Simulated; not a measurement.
Chalcopyrite AgAlS2 was calculated with LDA (plane waves, PAW).

Numerical settings: plane-wave cutoff 520 eV, 8×8×8 k mesh, Fermi–Dirac smearing 0.01 eV, no spin polarisation, scalar-relativistic PAW data made under PBE.

Cell (relaxed at this level):

```cif
data_Ag4Al4S8
_chemical_formula_sum 'Al4 Ag4 S8'
_space_group_name_H-M_alt 'I-42d'
_space_group_IT_number 122
_space_group_name_Hall 'I -4 2bw'
_cell_length_a 5.55268
_cell_length_b 5.55268
_cell_length_c 10.40826
_cell_angle_alpha 90.000
_cell_angle_beta 90.000
_cell_angle_gamma 90.000
loop_
_atom_site_label
_atom_site_type_symbol
_atom_site_symmetry_multiplicity
_atom_site_Wyckoff_symbol
_atom_site_fract_x
_atom_site_fract_y
_atom_site_fract_z
_atom_site_occupancy
Al1 Al 4 b 0.00000 0.00000 0.50000 1
Ag1 Ag 4 a 0.00000 0.00000 0.00000 1
S1 S 8 d 0.28475 0.25000 0.12500 1
```
(The calculation used a cell of 8 atoms; values per cell refer to that cell.)

Predict the bulk modulus B0, band gap and pressure derivative B′ of the bulk modulus.


bulk modulus B0: 82.4 GPa
band gap: 1.82 eV
pressure derivative B′ of the bulk modulus: 4.7

Measured, for comparison: band gap 3.6 eV (temperature not stated, no zero-point or thermal correction, direct or pseudo-direct at Γ; as tabulated in Ghosh et al. (2024), arXiv:2401.16805).

Note: the bulk modulus comes from volumes at which shape and atoms were relaxed.

Spin–orbit coupling is not included.

The computed numbers hold no vibrational or temperature effects.

It cost around 17 core-minutes (rough) of CPU time.

The program is a first-principles code.
